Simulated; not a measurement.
### Question
SnSe in space group Pnma (No. 62; Sn on 4c, Se on 4c) is relaxed with DFT-PBE+D3(BJ) with PAW potentials. What lattice parameters of the conventional cell result?

### Answer
a = 11.513 Å, b = 4.174 Å, c = 4.372 Å.

### Question
Give the free coordinates with the occupied sites.

### Answer
In one choice of origin and axes:

```json
[
 {"atom": "Sn", "site": "4c", "symmetry": ".m.", "x": "0.1187", "y": "0.7500", "z": "0.0926"},
 {"atom": "Se", "site": "4c", "symmetry": ".m.", "x": "0.1426", "y": "0.2500", "z": "0.5228"}
]
```

### Question
Is it a metal or does it have a gap at this level?

### Answer
A gap of 0.43 eV, indirect.

Measured, for comparison: gap (eV) 0.91 [compiled measured gap; temperature not stated; as given in Manish Kothakonda, Aaron D. Kaplan, Eric B. Isaacs et al., ACS Materials Au (2022), arXiv:2208.02841] against 0.43. The calculation is for a static lattice.

Symmetry was held in the PBE+D3(BJ) relaxation. Scalar-relativistic: spin–orbit coupling is off unless named, which matters more the heavier the elements.

Potentials: the later of the program's two PAW sets.
